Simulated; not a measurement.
# BeBH (triplet): one geometry, many settings at angle Be2–B1–H3 = 180.0°

Aim: run BeBH (triplet) at one geometry under a spread of methods and options, and see what each costs and gives.

The runs use an electronic-structure code, Gaussian basis; the settings change from run to run.

11 further runs of the same task are left out: 7 that didn't finish, 4 set aside as unsound or not needed.

### Step 1. What is computed

The geometry derives from a PBE0/def2-TZVP stationary point (not a proven minimum). One angle is set to the value named; bond lengths are kept.

3 atoms, charge 0, spin multiplicity 3.

Atoms are counted from 1 here; the program's logs count them from 0.

Bond lengths: B1–Be2 1.813 Å, B1–H3 1.189 Å. Angles: Be2–B1–H3 180.0°.

### Step 2. BCCD on UHF/def2-SVPD

Contents of in.yaml:

```yaml
crystal:
  periodic: [false, false, false]
  atoms:
    - {symbol: B, position_ang: [0.000000, 0.000000, 0.207806]}
    - {symbol: Be, position_ang: [0.000000, 0.000000, -1.605007]}
    - {symbol: H, position_ang: [0.000000, 0.000000, 1.397201]}
basis:
  gaussian: {orbitals: def2-SVPD}
magnetization: {spin_polarized: true, initial_magnetization: 2}
correlation: {method: bccd, electrons: valence}
```

Launch:

```console
$ dft run in.yaml --threads 1 --pin off --events-out ev --progress --plain --max-ram 2393MiB
```

The log of the run (excerpt; [...] marks lines left out):

```text
Functional definition: HF
  name "HF"
  cite "Fock, Z. Phys. 61, 126 (1930) doi:10.1007/BF01340294"
  parent pbe
[...]
434 factors; integrals over basis functions are off by at most 9.2e-4 eV
[...]
mean field -1081.06007314 eV, -39.7282249189 hartree, gradient 2.4e-6 eV, S^2 2.008574; 6 other end points of the search recorded, 0 dependent functions left out
determinant -1081.06007314 eV, -39.7282249189 hartree, with singles and doubles -1083.72112161 eV, -39.8260166467 hartree
determinant -1079.82384831 eV, -39.6827944944 hartree, with singles and doubles -1082.90123622 eV, -39.7958864143 hartree
1 core orbitals not correlated: weight in the atoms' cores, before any rotation towards them, 1.000 or more for the frozen orbitals, at most 0.000 for the correlated occupied ones
reference -1081.06007314 eV, -39.7282249189 hartree; 5, 3 occupied and 34, 36 virtual orbitals, 434 factors
second order -2.02755750 eV of doubles, -0.00000000 eV of singles
cycle   1  -2.64649447 eV  change   -1.1e-1 eV  update   1.9e-2
[...]
cycle   9  -2.65728062 eV  change    2.9e-6 eV  update   9.7e-6
Total energy: -1083.71735376 eV, -39.8258781806 hartree
```

Wall time 1.3 s (1 thread of Intel Xeon at 2.60GHz, shared host).

From the report: ⟨S²⟩ of the determinant 2.009 (pure triplet: 2.00); correlation -2.6573 eV; largest double amplitude 0.04.

### Step 3. CCSD on ROHF/6-31G

Contents of in.yaml:

```yaml
crystal:
  periodic: [false, false, false]
  atoms:
    - {symbol: B, position_ang: [0.000000, 0.000000, 0.207806]}
    - {symbol: Be, position_ang: [0.000000, 0.000000, -1.605007]}
    - {symbol: H, position_ang: [0.000000, 0.000000, 1.397201]}
basis:
  gaussian: {orbitals: 6-31G, point_charges: [{charge: -1.00, position_ang: [4.687, -0.990, -0.744]}]}
magnetization: {spin_polarized: false, initial_magnetization: 2}
correlation: {method: ccsd, electrons: outside_noble_gas}
accuracy: high
output: {forces: true}
```

Same command.

The log of the run (excerpt; [...] marks lines left out):

```text
Functional definition: HF
  name "HF"
  cite "Fock, Z. Phys. 61, 126 (1930) doi:10.1007/BF01340294"
  parent pbe
[...]
463 factors; integrals over basis functions are off by at most 4.1e-9 eV
[...]
mean field -1081.78794394 eV, -39.7549736776 hartree, gradient 4.9e-8 eV, S^2 2.000000; 7 other end points of the search recorded, 0 dependent functions left out
[...]
determinant -1081.78794394 eV, -39.7549736776 hartree, with singles and doubles -1083.54392046 eV, -39.8195046244 hartree
determinant -1081.65056907 eV, -39.7499252443 hartree, with singles and doubles -1083.40724172 eV, -39.8144817735 hartree
determinant -1080.15680815 eV, -39.6950305430 hartree, with singles and doubles -1082.45960681 eV, -39.7796568330 hartree
determinant -1081.78794394 eV, -39.7549736776 hartree, with singles and doubles -1083.54425950 eV, -39.8195170839 hartree
determinant -1081.65056907 eV, -39.7499252443 hartree, with singles and doubles -1083.40737523 eV, -39.8144866799 hartree
2 core orbitals not correlated: weight in the atoms' cores, before any rotation towards them, 1.000 or more for the frozen orbitals, at most 0.000 for the correlated occupied ones
reference -1081.78794394 eV, -39.7549736776 hartree; 4, 2 occupied and 14, 16 virtual orbitals, 463 factors
second order -1.21798543 eV of doubles, -0.01920256 eV of singles
cycle   1  -1.75631582 eV  change   -2.6e-7 eV  update   3.5e-6
[...]
cycle  18  -1.75631417 eV  change   1.4e-10 eV  update  5.3e-10
[...]
Total energy: -1083.54425810 eV, -39.8195170327 hartree
Atom 0 at     0.000000     0.000000     0.207806 Å, force     0.247394    -0.052255    -0.062727 eV/Å
Atom 1 at     0.000000     0.000000    -1.605007 Å, force    -0.040411     0.008536    -0.286386 eV/Å
Atom 2 at     0.000000     0.000000     1.397201 Å, force    -0.103902     0.021947     0.338916 eV/Å
Dipole moment:     0.190405    -0.040218     0.198045 e Å
```

Wall time 0.97 s (1 thread of Intel Xeon at 2.60GHz, shared host).

From the report: correlation -1.7563 eV; T1 0.023; largest double amplitude 0.05.

### Step 4. NEVPT2(2,6)/6-31G

Contents of in.yaml:

```yaml
crystal:
  periodic: [false, false, false]
  atoms:
    - {symbol: B, position_ang: [0.000000, 0.000000, 0.207806]}
    - {symbol: Be, position_ang: [0.000000, 0.000000, -1.605007]}
    - {symbol: H, position_ang: [0.000000, 0.000000, 1.397201]}
basis:
  gaussian: {orbitals: 6-31G}
magnetization: {spin_polarized: false, initial_magnetization: 2}
correlation: {method: sc_nevpt2, electrons: valence, active_space: {window: {electrons: 2, orbitals: 6}}}
```

Same command.

The log of the run:

```text
Functional definition: HF
  name "HF"
  cite "Fock, Z. Phys. 61, 126 (1930) doi:10.1007/BF01340294"
  parent pbe
  exchange = exact_x
  correlation = 0
283 factors; integrals over basis functions are off by at most 2.5e-4 eV
mean field evaluation 1: about -1080.2664 eV, gradient 8.9e0 eV
mean field evaluation 2: about -1080.2701 eV, gradient 8.8e0 eV
mean field evaluation 4: about -1081.5965 eV, gradient 1.1e0 eV
mean field evaluation 8: about -1081.6164 eV, gradient 6.5e-4 eV
mean field evaluation 16: about -1081.6164 eV, gradient 3.5e-5 eV
mean field evaluation 32: about -1081.6154 eV, gradient 7.0e-1 eV
mean field -1081.61641134 eV, -39.7486699708 hartree, gradient 3.3e-6 eV, S^2 2.000000; 5 other end points of the search recorded, 0 dependent functions left out
reference -1081.61641134 eV, -39.7486699708 hartree; 6, 4 occupied and 14, 16 virtual orbitals, 283 factors
state -1081.66434636 eV, -39.7504315501 hartree
state -1081.66434636 eV, -39.7504315501 hartree; corrected -1082.99990432 eV, -39.7995123999 hartree
Total energy: -1082.99990432 eV, -39.7995123999 hartree
```

It took 0.54 s on 1 thread of Intel Xeon at 2.60GHz, shared host.

From the report: 18 determinants; active occupations 1.00, 1.00, 0.00, 0.00, 0.00, 0.00.

### Step 5. CASCI(2,5)/6-31G

Edit in.yaml of step 4 so:

```diff
@@ -9,2 +9,3 @@
 magnetization: {spin_polarized: false, initial_magnetization: 2}
-correlation: {method: sc_nevpt2, electrons: valence, active_space: {window: {electrons: 2, orbitals: 6}}}
+correlation: {active_space: {window: {electrons: 2, orbitals: 5}, fixed_orbitals: true}}
+output: {forces: true}
```

The command is unchanged.

The log of the run (excerpt; [...] marks lines left out):

```text
Functional definition: HF
  name "HF"
  cite "Fock, Z. Phys. 61, 126 (1930) doi:10.1007/BF01340294"
  parent pbe
[...]
283 factors; integrals over basis functions are off by at most 2.5e-4 eV
[...]
mean field -1081.61641134 eV, -39.7486699708 hartree, gradient 3.3e-6 eV, S^2 2.000000; 5 other end points of the search recorded, 0 dependent functions left out
reference -1081.61641134 eV, -39.7486699708 hartree; 6, 4 occupied and 14, 16 virtual orbitals, 283 factors
state -1081.61641134 eV, -39.7486699708 hartree
[...]
Total energy: -1081.61641134 eV, -39.7486699708 hartree
Atom 0 at     0.000000     0.000000     0.207806 Å, force     0.000000     0.000000     0.298824 eV/Å
Atom 1 at     0.000000     0.000000    -1.605007 Å, force    -0.000000    -0.000000    -0.054427 eV/Å
Atom 2 at     0.000000     0.000000     1.397201 Å, force    -0.000000     0.000000    -0.244397 eV/Å
Dipole moment:     0.000000     0.000000     0.158509 e Å
```

Wall time 0.21 s (1 thread of Intel Xeon at 2.60GHz, shared host).

From the report: 4 determinants; active occupations 1.00, 1.00, 0.00, 0.00, 0.00. With so small a space the active step adds no correlation: the energy is the mean field's.

### Step 6. BCCD on ROHF/def2-SVPD

Edit in.yaml of step 5 so:

```diff
@@ -7,5 +7,6 @@
 basis:
-  gaussian: {orbitals: 6-31G}
+  gaussian: {orbitals: def2-SVPD}
 magnetization: {spin_polarized: false, initial_magnetization: 2}
-correlation: {active_space: {window: {electrons: 2, orbitals: 5}, fixed_orbitals: true}}
+correlation: {method: bccd, electrons: all}
+scf: {lower_state_search: off}
 output: {forces: true}
```

Same command.

The log of the run (excerpt; [...] marks lines left out):

```text
Functional definition: HF
  name "HF"
  cite "Fock, Z. Phys. 61, 126 (1930) doi:10.1007/BF01340294"
  parent pbe
[...]
434 factors; integrals over basis functions are off by at most 9.2e-4 eV
[...]
mean field -1080.98772489 eV, -39.7255661701 hartree, gradient 9.5e-7 eV, S^2 2.000000; 0 other end points of the search recorded, 0 dependent functions left out
reference -1080.98772489 eV, -39.7255661701 hartree; 6, 4 occupied and 34, 36 virtual orbitals, 434 factors
second order -2.11171160 eV of doubles, -0.04277872 eV of singles
cycle   1  -2.59362308 eV  change   -4.4e-1 eV  update   5.5e-2
[...]
cycle  13  -2.77697179 eV  change    6.6e-7 eV  update   4.2e-7
[...]
Total energy: -1083.76469669 eV, -39.8276180012 hartree
Atom 0 at     0.000000     0.000000     0.207806 Å, force     0.000000    -0.000000     0.025742 eV/Å
Atom 1 at     0.000000     0.000000    -1.605007 Å, force     0.000000     0.000000    -0.217995 eV/Å
Atom 2 at     0.000000     0.000000     1.397201 Å, force     0.000000    -0.000000     0.192253 eV/Å
Dipole moment:    -0.000000     0.000000     0.182389 e Å
Checks for a lower state left out: starts, cluster_reference, orbital_swaps, neighbouring_geometries, increment
```

Run time: 2.5 s. Hardware: 1 thread of Intel Xeon at 2.60GHz, shared host.

From the report: correlation -2.7770 eV; largest double amplitude 0.04.

### Step 7. MRCISD+Q(relaxed)(2,5)/def2-mTZVP

Contents of in.yaml:

```yaml
crystal:
  periodic: [false, false, false]
  atoms:
    - {symbol: B, position_ang: [0.000000, 0.000000, 0.207806]}
    - {symbol: Be, position_ang: [0.000000, 0.000000, -1.605007]}
    - {symbol: H, position_ang: [0.000000, 0.000000, 1.397201]}
basis:
  gaussian: {orbitals: def2-mTZVP}
magnetization: {spin_polarized: false, initial_magnetization: 2}
correlation: {method: fic_mrcisd_q_relaxed, electrons: outside_noble_gas, active_space: {window: {electrons: 2, orbitals: 5}, states: [{multiplicity: 3, weights: [0.5, 1, 1, 1]}], root: 2}}
scf: {lower_state_search: light}
```

Launched as before.

The log of the run (excerpt; [...] marks lines left out):

```text
Functional definition: HF
  name "HF"
  cite "Fock, Z. Phys. 61, 126 (1930) doi:10.1007/BF01340294"
  parent pbe
[...]
591 factors; integrals over basis functions are off by at most 2.5e-7 eV
[...]
mean field -1082.02904977 eV, -39.7638341535 hartree, gradient 4.5e-6 eV, S^2 2.000000; 7 other end points of the search recorded, 0 dependent functions left out
reference -1082.02904977 eV, -39.7638341535 hartree; 6, 4 occupied and 27, 29 virtual orbitals, 591 factors
state -1081.96395906 eV, -39.7614421138 hartree
state -1081.96395906 eV, -39.7614421138 hartree
state -1080.90278647 eV, -39.7224447407 hartree
state -1078.16611042 eV, -39.6218737508 hartree
contracted CI cycle   1: correlation 0.00000000 eV, 0.0000000000 hartree, residual 1.12e1 eV
contracted CI cycle   2: correlation -2.23593397 eV, -0.0821690577 hartree, residual 1.90e0 eV
[...]
contracted CI cycle   5: correlation -2.41343656 eV, -0.0886921578 hartree, residual 1.54e-1 eV
contracted CI cycle   6: correlation -2.41407200 eV, -0.0887155096 hartree, residual 6.47e-2 eV
contracted CI cycle   7: correlation -2.41419485 eV, -0.0887200245 hartree, residual 2.91e-2 eV
contracted CI cycle   8: correlation -2.41421336 eV, -0.0887207044 hartree, residual 1.01e-2 eV
contracted CI cycle   9: correlation -2.41421520 eV, -0.0887207720 hartree, residual 3.29e-3 eV
contracted CI cycle  10: correlation -2.41421546 eV, -0.0887207816 hartree, residual 1.38e-3 eV
contracted CI cycle  11: correlation -2.41421549 eV, -0.0887207829 hartree, residual 4.73e-4 eV
state -1078.16611042 eV, -39.6218737508 hartree; corrected -1080.82517771 eV, -39.7195926713 hartree
an earlier search ended where averaged states of different weights were degenerate, so these states were given the mean of their weights and the orbitals were optimised with it
Total energy: -1083.62006752 eV, -39.8223029771 hartree
```

It took 2.6 s on 1 thread of Intel Xeon at 2.60GHz, shared host.


### Step 8. CCSDT(Q) on ROHF/def2-SVP

Contents of in.yaml:

```yaml
crystal:
  periodic: [false, false, false]
  atoms:
    - {symbol: B, position_ang: [0.000000, 0.000000, 0.207806]}
    - {symbol: Be, position_ang: [0.000000, 0.000000, -1.605007]}
    - {symbol: H, position_ang: [0.000000, 0.000000, 1.397201]}
basis:
  gaussian: {orbitals: def2-SVP}
magnetization: {spin_polarized: false, initial_magnetization: 2}
correlation: {method: ccsdt_q, electrons: outside_noble_gas}
accuracy: high
```

Launched as before.

The log of the run (excerpt; [...] marks lines left out):

```text
Functional definition: HF
  name "HF"
  cite "Fock, Z. Phys. 61, 126 (1930) doi:10.1007/BF01340294"
  parent pbe
[...]
584 factors; integrals over basis functions are off by at most 3.5e-9 eV
[...]
mean field -1080.96200842 eV, -39.7246211071 hartree, gradient 1.7e-8 eV, S^2 2.000000; 7 other end points of the search recorded, 0 dependent functions left out
[...]
determinant -1080.96200842 eV, -39.7246211071 hartree, with singles and doubles -1083.53950954 eV, -39.8193425260 hartree
determinant -1079.70324787 eV, -39.6783625100 hartree, with singles and doubles -1082.69811694 eV, -39.7884219185 hartree
2 core orbitals not correlated: weight in the atoms' cores, before any rotation towards them, 1.000 or more for the frozen orbitals, at most 0.000 for the correlated occupied ones
reference -1080.96200842 eV, -39.7246211071 hartree; 4, 2 occupied and 22, 24 virtual orbitals, 584 factors
second order -1.93452047 eV of doubles, -0.03693442 eV of singles
cycle   1  -2.38986553 eV  change   -4.2e-1 eV  update   5.7e-2
[...]
cycle  26  -2.65503508 eV  change  -2.7e-10 eV  update  3.5e-10
perturbative correction -0.00190579 eV, -0.0000700366 hartree
Total energy: -1083.61894929 eV, -39.8222618832 hartree
```

Run time: 3.2 s. Hardware: 1 thread of Intel Xeon at 2.60GHz, shared host.

From the report: correlation -2.6569 eV; T1 0.019; largest double amplitude 0.06.

### Step 9. CCSDT(Q)/B on UHF/6-31G

Contents of in.yaml:

```yaml
crystal:
  periodic: [false, false, false]
  atoms:
    - {symbol: B, position_ang: [0.000000, 0.000000, 0.207806]}
    - {symbol: Be, position_ang: [0.000000, 0.000000, -1.605007]}
    - {symbol: H, position_ang: [0.000000, 0.000000, 1.397201]}
basis:
  gaussian: {orbitals: 6-31G}
magnetization: {spin_polarized: true, initial_magnetization: 2}
correlation: {method: ccsdt_q_b, electrons: outside_noble_gas}
scf: {omitted_lower_state_checks: [cluster_reference]}
```

The command is unchanged.

The log of the run (excerpt; [...] marks lines left out):

```text
Functional definition: HF
  name "HF"
  cite "Fock, Z. Phys. 61, 126 (1930) doi:10.1007/BF01340294"
  parent pbe
[...]
437 factors; integrals over basis functions are off by at most 2.1e-7 eV
[...]
mean field -1081.65579325 eV, -39.7501172294 hartree, gradient 4.8e-6 eV, S^2 2.006044; 4 other end points of the search recorded, 0 dependent functions left out
2 core orbitals not correlated: weight in the atoms' cores, before any rotation towards them, 1.000 or more for the frozen orbitals, at most 0.000 for the correlated occupied ones
reference -1081.65579325 eV, -39.7501172294 hartree; 4, 2 occupied and 14, 16 virtual orbitals, 437 factors
second order -1.20829101 eV of doubles, -0.00000000 eV of singles
cycle   1  -1.52586091 eV  change   -3.2e-1 eV  update   5.6e-2
[...]
cycle  16  -1.77832336 eV  change    2.6e-7 eV  update   3.9e-7
perturbative correction -0.00121131 eV, -0.0000445147 hartree
Total energy: -1083.43532791 eV, -39.8155139220 hartree
Checks for a lower state left out: cluster_reference
```

It took 1.4 s on 1 thread of Intel Xeon at 2.60GHz, shared host.

From the report: ⟨S²⟩ of the determinant 2.006 (pure triplet: 2.00); correlation -1.7795 eV; T1 0.020; largest double amplitude 0.06.

### Step 10. CISD/6-31G*

Contents of in.yaml:

```yaml
crystal:
  periodic: [false, false, false]
  atoms:
    - {symbol: B, position_ang: [0.000000, 0.000000, 0.207806]}
    - {symbol: Be, position_ang: [0.000000, 0.000000, -1.605007]}
    - {symbol: H, position_ang: [0.000000, 0.000000, 1.397201]}
basis:
  gaussian: {orbitals: "6-31G*"}
magnetization: {spin_polarized: false, initial_magnetization: 2}
correlation: {active_space: {ras: {orbitals: [4, 2, 26], electrons: 10, max_holes: 2, max_particles: 2}, fixed_orbitals: true}}
accuracy: high
```

Same command.

The log of the run:

```text
Functional definition: HF
  name "HF"
  cite "Fock, Z. Phys. 61, 126 (1930) doi:10.1007/BF01340294"
  parent pbe
  exchange = exact_x
  correlation = 0
598 factors; integrals over basis functions are off by at most 2.5e-9 eV
mean field evaluation 1: about -1080.4660 eV, gradient 9.3e0 eV
mean field evaluation 2: about -1080.4690 eV, gradient 9.3e0 eV
mean field evaluation 4: about -1081.8225 eV, gradient 1.2e0 eV
mean field evaluation 8: about -1081.8458 eV, gradient 1.1e-3 eV
mean field evaluation 16: about -1081.8458 eV, gradient 1.5e-2 eV
mean field evaluation 32: about -1080.4397 eV, gradient 1.3e-8 eV
mean field -1081.84584802 eV, -39.7571016132 hartree, gradient 3.0e-8 eV, S^2 2.000000; 5 other end points of the search recorded, 0 dependent functions left out
reference -1081.84584802 eV, -39.7571016132 hartree; 6, 4 occupied and 26, 28 virtual orbitals, 598 factors
state -1084.53413321 eV, -39.8558942719 hartree
Total energy: -1084.53413321 eV, -39.8558942719 hartree
```

Run time: 1.3 s. Hardware: 1 thread of Intel Xeon at 2.60GHz, shared host.

From the report: 28,832 determinants.

### Step 11. All runs side by side

Where basis and cores are those of an earlier FCI/6-31G run (-1083.4357 eV), and the state is the same kind, the miss against it is given.

| level | correlated | functions | energy (eV) | from FCI (meV) | time |
| --- | --- | --- | --- | --- | --- |
| BCCD on UHF/def2-SVPD | valence | 40 | -1083.7174 |  | 1.3 s |
| CCSD on ROHF/6-31G (beside a point charge) | outside noble gas | 20 | -1083.5443 |  | 0.97 s |
| NEVPT2(2,6)/6-31G | valence | 20 | -1082.9999 |  | 0.54 s |
| CASCI(2,5)/6-31G |  | 20 | -1081.6164 | 1819.3 | 0.21 s |
| BCCD on ROHF/def2-SVPD | all | 40 | -1083.7647 |  | 2.5 s |
| MRCISD+Q(relaxed)(2,5)/def2-mTZVP (excited root 2 of an average) | outside noble gas | 33 | -1083.6201 |  | 2.6 s |
| CCSDT(Q) on ROHF/def2-SVP | outside noble gas | 28 | -1083.6189 |  | 3.2 s |
| CCSDT(Q)/B on UHF/6-31G | outside noble gas | 20 | -1083.4353 | 0.3 | 1.4 s |
| CISD/6-31G* | all | 32 | -1084.5341 |  | 1.3 s |

### Step 12. Summary of results

| quantity | value |
| --- | --- |
| runs | 9 |
| quickest | CASCI(2,5)/6-31G, 0.21 s |
| slowest | CCSDT(Q) on ROHF/def2-SVP, 3.2 s |

In words: Total energies in different bases, with other cores or another treatment of relativity can't be set against each other. CCSDT(Q) on ROHF/def2-SVP took 15 times as long as CASCI(2,5)/6-31G; the jobs differ in more than the method. Hartree-Fock, CASSCF and CASCI lack dynamic correlation by design.
